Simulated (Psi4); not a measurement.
# PBE0/def2-TZVP run of S2O (Disulfur monoxide)

What is the energy change on altering one bond length of S2O (Disulfur monoxide) at PBE0/def2-TZVP? 

The results are computed with Psi4 1.11.

**Experimental background.**

From NIST CCCBDB, for the gas: dipole moment 1.47 D.

How close the calculation comes is told below.

### 1 The molecule

S2O: 3 atoms, total charge 0, spin state singlet. SMILES: `O=S=S`. The shape is that of a PBE0-D4/def2-TZVP optimisation.

Bond lengths: O1–S2 1.453 Å, S2–S3 1.880 Å. Angles: O1–S2–S3 117.8°.

### 2 Energy and gradient at PBE0/def2-TZVP

os2.py reads:

```python
import psi4

psi4.set_memory('2200 MB')
psi4.set_num_threads(1)
psi4.core.set_output_file('output.dat', False)

molecule = psi4.geometry("""
0 1
O      0.451630     1.204020     0.493170
S      0.529120    -0.205510     0.148940
S     -0.980740    -0.998510    -0.642110
symmetry c1
""")

psi4.set_options({
    'basis': 'def2-TZVP',
    'puream': True,
    'e_convergence': 1e-09,
    'd_convergence': 1e-08,
    'scf_type': 'pk',
    'dft_radial_points': 99,
    'dft_spherical_points': 590,
})

e_tot, wfn = psi4.gradient("pbe0", return_wfn=True)
psi4.oeprop(wfn, "MULLIKEN_CHARGES", "MAYER_INDICES", "QUADRUPOLE", title="PBE0")
print('gradient / Eh bohr^-1')
print(e_tot.np.round(6))
print(f'energy = {wfn.energy():.10f} Eh')
```

Started as:

```bash
$ python os2.py
```

output.dat:

```text
[...]
  Running in c1 symmetry.
[...]
  Nuclear repulsion =  142.341724241183556
[...]
  Multiplicity = 1
[...]
  Nalpha       = 20
  Nbeta        = 20
[...]
    Number of basis functions: 105
[...]
   @RKS iter   1:  -871.13282785887952    9.69675e-02   6.73653e-03 DIIS/ADIIS
[...]
   @RKS iter  12:  -871.28952763623852   -2.86491e-11   7.43793e-09 DIIS
[...]
    Orbital Energies [Eh]
    ---------------------
    Doubly Occupied:
       1A    -89.175883     2A    -89.057112     3A    -19.253501
       4A     -8.140290     5A     -8.037089     6A     -6.076230
       7A     -6.074959     8A     -6.070559     9A     -5.972010
      10A     -5.971419    11A     -5.965206    12A     -1.122142
      13A     -0.845549    14A     -0.625162    15A     -0.481752
      16A     -0.474033    17A     -0.473904    18A     -0.330697
      19A     -0.325668    20A     -0.298544
[...]
  @RKS Final Energy:  -871.28952763623852
   => Energetics <=
    Nuclear Repulsion Energy =            142.3417242411835559
    One-Electron Energy =               -1485.8129685696919751
    Two-Electron Energy =                 517.2455564359444224
    DFT Exchange-Correlation Energy =     -45.0638397436745564
    Empirical Dispersion Energy =           0.0000000000000000
    VV10 Nonlocal Energy =                  0.0000000000000000
    Total Energy =                       -871.2895276362385175
[...]
  -Total Gradient:
     Atom            X                  Y                   Z
    ------   -----------------  -----------------  -----------------
       1       -0.000049922468    -0.000080684389    -0.000000000000
       2       -0.000007652033     0.000002681621     0.000000000000
       3        0.000049363505     0.000057715355     0.000000000000
[...]
 Multipole Moments:
 ------------------------------------------------------------------------------------
     Multipole            Electronic (a.u.)      Nuclear  (a.u.)        Total (a.u.)
 ------------------------------------------------------------------------------------
 L = 1.  Multiply by 2.5417464519 to convert [e a0] to [Debye]
 Dipole X            :          0.1240603           -0.0060304            0.1180299
 Dipole Y            :         -0.5602244           -0.0124971           -0.5727214
 Dipole Z            :         -0.0000000            0.0000000           -0.0000000
 Magnitude           :                                                    0.5847571
 L = 2.  Multiply by 1.3450342976 to convert [e a0^2] to [Debye ang]
 Quadrupole XX       :       -122.2722520          100.3247424          -21.9475095
 Quadrupole XY       :        -78.1234539           77.6962495           -0.4272044
[...]
  Mulliken Charges: (a.u.)
   Center  Symbol    Alpha    Beta     Spin     Total
       1     O     4.16752  4.16752  0.00000 -0.33505
       2     S     7.77329  7.77329  0.00000  0.45343
       3     S     8.05919  8.05919  0.00000 -0.11838
   Total alpha = 20.00000, Total beta = 20.00000, Total charge = -0.00000
  Mayer Bond Indices:
[...]
```

The script printed:

```text
gradient / Eh bohr^-1
[[-5.0e-05 -8.1e-05 -0.0e+00]
 [-8.0e-06  3.0e-06  0.0e+00]
 [ 4.9e-05  5.8e-05  0.0e+00]]
energy = -871.2895276362 Eh
```

Wall time 21 s (1 thread of Intel Xeon Platinum 8259CL at 2.50GHz (Skylake/Cascade Lake), shared host); peak memory 0.85 GiB.

### 3 The distorted shape, same level

job.inp reads:

```
memory 2.2 GB

molecule {
  0 1
  O      0.412887     1.908753     0.665277
  S      0.529120    -0.205510     0.148940
  S     -0.980740    -0.998510    -0.642110
  units angstrom
  symmetry c1
  no_reorient
  no_com
}

set reference rks
set puream true
set e_convergence 1e-09
set d_convergence 1e-08
set scf_type pk
set dft_radial_points 99
set dft_spherical_points 590

e_tot = gradient("pbe0/def2-TZVP")
```

Started as:

```bash
$ psi4 -n 1 job.inp job.out
```

job.out:

```text
[...]
  Running in c1 symmetry.
[...]
  Nuclear repulsion =  122.606837766228395
[...]
  Multiplicity = 1
[...]
  Nalpha       = 20
  Nbeta        = 20
[...]
    Number of basis functions: 105
[...]
   @RKS iter   1:  -870.50911651246781    4.74502e-02   1.02692e-02 ADIIS/DIIS
[...]
   @RKS iter  19:  -871.12841663914173   -3.06954e-12   4.65514e-09 DIIS
[...]
    Orbital Energies [Eh]
    ---------------------
    Doubly Occupied:
       1A    -89.178430     2A    -89.111208     3A    -19.244265
       4A     -8.144844     5A     -8.088209     6A     -6.079010
       7A     -6.078965     8A     -6.076189     9A     -6.023168
      10A     -6.022436    11A     -6.016823    12A     -0.920670
      13A     -0.880546    14A     -0.665852    15A     -0.453323
      16A     -0.423330    17A     -0.420329    18A     -0.302781
      19A     -0.293729    20A     -0.290153
[...]
  @RKS Final Energy:  -871.12841663914173
   => Energetics <=
    Nuclear Repulsion Energy =            122.6068377662283950
    One-Electron Energy =               -1446.2744152684663277
    Two-Electron Energy =                 497.3945904488376755
    DFT Exchange-Correlation Energy =     -44.8554295857414687
    Empirical Dispersion Energy =           0.0000000000000000
    VV10 Nonlocal Energy =                  0.0000000000000000
    Total Energy =                       -871.1284166391417330
[...]
 Multipole Moments:
 ------------------------------------------------------------------------------------
     Multipole            Electronic (a.u.)      Nuclear  (a.u.)        Total (a.u.)
 ------------------------------------------------------------------------------------
 L = 1.  Multiply by 2.5417464519 to convert [e a0] to [Debye]
 Dipole X            :          7.2389542           -7.4130630           -0.1741088
 Dipole Y            :          6.0550005           -7.5481255           -1.4931250
 Dipole Z            :          4.3906036           -4.8537691           -0.4631655
 Magnitude           :                                                    1.5729775
[...]
  -Total Gradient:
     Atom            X                  Y                   Z
    ------   -----------------  -----------------  -----------------
       1       -0.003058716812     0.108690806294     0.027665642168
       2        0.014993377633    -0.098364155125    -0.020335877197
       3       -0.011927283856    -0.010339239353    -0.007330268501
[...]
```

Wall time 24 s (1 thread of Intel Xeon Platinum 8259CL at 2.50GHz (Skylake/Cascade Lake), shared host); peak memory 0.82 GiB.

### 4 Results

At PBE0/def2-TZVP:

| quantity | value |
| --- | --- |
| first shape: total energy | -871.28953 Eh |
| first shape: dipole moment | 1.49 D |
| first shape: HOMO energy | -8.12 eV |
| first shape: LUMO energy | -3.92 eV |
| first shape: HOMO–LUMO gap | 4.20 eV |
| first shape: largest force on an atom | 0.005 eV/Å |
| distorted shape: total energy | -871.12842 Eh |
| distorted shape: dipole moment | 4.00 D |
| distorted shape: HOMO energy | -7.90 eV |
| distorted shape: LUMO energy | -5.44 eV |
| distorted shape: HOMO–LUMO gap | 2.46 eV |
| distorted shape: largest force on an atom | 5.769 eV/Å |
| energy change with the O1–S2 bond stretched from 1.453 to 2.180 Å | 4.384 eV |

What this shows: With the O1–S2 bond stretched from 1.453 to 2.180 Å the energy rises by 4.38 eV (101 kcal/mol). A restricted reference can't describe the breaking bond well at this length. Mulliken charges (first shape) run from -0.34 on O1 to +0.45 on S2. The measured dipole moment is 1.47 D (NIST CCCBDB); the computed value is 0.02 D (1.1 %) too high.
